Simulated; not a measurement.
Lattice thermal conductivity (direction average) of GaP in the zinc blende structure from a three-phonon Boltzmann calculation with natural isotopes, PBE density-functional theory (plane waves, PAW); third-order constants from a 54-atom supercell out to 5.0 Å, harmonic mesh 6×6×6, k mesh 6×6×6, scattering mesh 17×17×17. Dynamical quadrupoles are not included in the interpolation of the phonons between the solved wave vectors. Unless called populations, κ holds the coherence term between modes besides the Boltzmann populations.

| T (K) | κ (W/m/K) |
|---|---|
| 200 | ? |
| 250 | 139 |
| 300 | 115 |
| 400 | 86.0 |
| 500 | 69.2 |
| 600 | 58.0 |
| 800 | 43.9 |
| 1000 | 35.4 |

Fit a power law y = A x^b to κ (y) against T (x) over the rows shown, predict the withheld row, and say how far to trust it.

With u = ln x and v = ln y, the means are 6.203 and 4.254, Σ(u−ū)(v−v̄) = -1.501 and Σ(u−ū)² = 1.525, so the slope is -0.984 and the intercept 10.36. The largest residual of the fit is 1.3. At x = 200 it predicts 171; the computed value is 177, so the extrapolation misses by -5.5 (-3.1 %). The form of the fit is imposed, not derived, and one withheld row is a single test of it.

Computed at 300 K against measurement: lattice thermal conductivity 115 computed, 100 measured W/(m K) (+15 %; Cormac Toher, Corey Oses, Jose J. Plata et al., Physical Review Materials (2017), arXiv:1611.05714).  

The result is for a perfect infinite crystal and omits four-phonon processes.

No phase change or melting is allowed for: the numbers belong to this structure as given.

The program is an electronic-structure code.
